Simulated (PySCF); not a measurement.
**`CF`: ΔSCF against reference XPS values**

The experiment to reproduce (core binding energies): C 1s of C1 293.56 eV [2]; C 1s of C1 293.56 eV [3]; C 1s of C1 293.56 eV [4]; C 1s of C1 293.56 eV [6]. Sources and the comparison follow the method.

CH3F.
Atom-mapped SMILES: `[CH3:1][F:2]`

Geometry (PBE0-D3(BJ)/def2-SVP, Å), atoms numbered from 1 in this order:
```xyz
5
CH3F angstrom
C     -0.0452    0.0063    0.0052
F      1.2963   -0.1823   -0.1474
H     -0.3311   -0.1466    1.0592
H     -0.3184    1.0319   -0.2938
H     -0.6011   -0.7093   -0.6232
```

Computed with delta-SCF UKS SCAN, pcX-2 on the ionised atom, pcseg-1 elsewhere, spin-free X2C (PySCF 2.14.0). Binding energies are ΔSCF values: E(core-ionised, relaxed orbitals) − E(ground state) at a fixed geometry, referred to the vacuum level.

| atom | environment | level | this calculation (eV) | reference (eV) | difference (eV) | source |
| --- | --- | --- | --- | --- | --- | --- |
| C1 | sp3 C–F carbon | C 1s | 293.54 | 293.45 | +0.09 | [1] |
| C1 | sp3 C–F carbon | C 1s | 293.54 | 293.56 | -0.02 | [2] |
| C1 | sp3 C–F carbon | C 1s | 293.54 | 293.56 | -0.02 | [3] |
| C1 | sp3 C–F carbon | C 1s | 293.54 | 293.56 | -0.02 | [4] |
| C1 | sp3 C–F carbon | C 1s | 293.54 | 293.56 | -0.02 | [5] |
| C1 | sp3 C–F carbon | C 1s | 293.54 | 293.56 | -0.02 | [6] |
| C1 | sp3 C–F carbon | C 1s | 293.54 | 294.72 | -1.18 | [7] |

[1] computed, CVS-FCI/ACVQZ, gas; Reference energies for non-relativistic core ionization potentials, arXiv:2604.05920 Note: vertical, non-relativistic; basis ACVQZ (aug-cc-pCVXZ family as the paper defines it).
[2] measured, gas; Thomas, Saethre, Boerve, Bozek, Huttula, Kukk, J. Phys. Chem. A 2004, 108, 4983 (carbon 1s photoelectron spectroscopy of halomethanes) Note: vertical.
[3] measured, gas; Wang, Chong, Molecules 2025, 30, 2887 (The role of exchange energy in modeling core-electron binding energies of strongly polar bonds) Note: vertical.
[4] measured, gas; CORE65 (Golze, Keller, Rinke, J. Phys. Chem. Lett. 2020, 11, 1840), as tabulated in Jana, Herbert, J. Chem. Phys. 2023, 158, 094111, SI
[5] computed, CVS-FCI/ACVTZ, gas; Reference energies for non-relativistic core ionization potentials, arXiv:2604.05920 Note: vertical, non-relativistic; basis ACVTZ (aug-cc-pCVXZ family as the paper defines it).
[6] measured, gas; Reference energies for non-relativistic core ionization potentials, arXiv:2604.05920
[7] computed, CVS-FCI/ACVDZ, gas; Reference energies for non-relativistic core ionization potentials, arXiv:2604.05920 Note: vertical, non-relativistic; basis ACVDZ (aug-cc-pCVXZ family as the paper defines it).

How far is it from the measured entries?

The one measured value differs by -0.02 eV, too little evidence for a typical error. The calculation is vertical and has no vibrational structure, and measured positions depend on the energy calibration.

What does the calculation give for the levels without a reference value here?

F2 F 1s 692.90 eV.

Isolated species at its PBE0-D3(BJ)/def2-SVP geometry, gas phase.

Run time: the PySCF run behind this (5 atoms in its input) took 1.8 s of wall time on one thread (processor not recorded).
